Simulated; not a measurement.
For 1T (CdI2-type) ZrSe₂, PBE (plane waves, PAW) gives:

- lattice parameter a: 3.798 Å
- lattice parameter c: 6.875 Å
- band gap at the measured cell (atoms relaxed with PBEsol): 0.24 eV
- formation enthalpy: -1.360 eV/atom

Task: What does PBE0 (PAW) give for the same quantities?

Result: 
- lattice constant a: 3.792 Å (drops by 0.2 %)
- lattice parameter c: 6.752 Å (falls by 1.8 %)
- band gap at the measured cell (atoms relaxed with PBEsol): 1.52 eV (increases by 1.28 eV)
- formation enthalpy: -1.564 eV/atom (moves by -0.204 eV/atom)

For comparison: lattice constant a 3.77 Å (measured, temperature not stated, no zero-point or thermal correction; as tabulated in Björkman (2014), arXiv:1406.2436); lattice parameter c 6.122 Å (measured, temperature not stated, zero-point anharmonic expansion removed (computed with revB86b-DF2); no thermal correction; as tabulated in Björkman (2014), arXiv:1406.2436); band gap 1.18 eV (measured, temperature not stated, no zero-point or thermal correction, fundamental, indirect, our sources range from 0.90 to 1.20; as tabulated in Rybak et al. (2022), arXiv:2210.12074).

Changes are worked out from the printed values.

Unless a cell is named, each level is at its own relaxed cell (PBE 28.63, PBE0 28.03 Å³/atom).

Spin–orbit coupling is included only where a level's name says +SOC; with heavier elements it mostly lowers gaps and can invert bands. Density-functional gaps are differences of (generalised) Kohn–Sham levels.

Caveats: for a layered or molecular solid the relaxed cell lies over 5 % above the published volume, where the minimum can be shallow (PBE, PBE0); the cell comes from a level without a dispersion term, which matters for the spacing of layers, chains or molecules (PBE, PBE0). The program's density-functional and Hartree–Fock values are scalar-relativistic unless marked +SOC, with PAW data made under PBE.
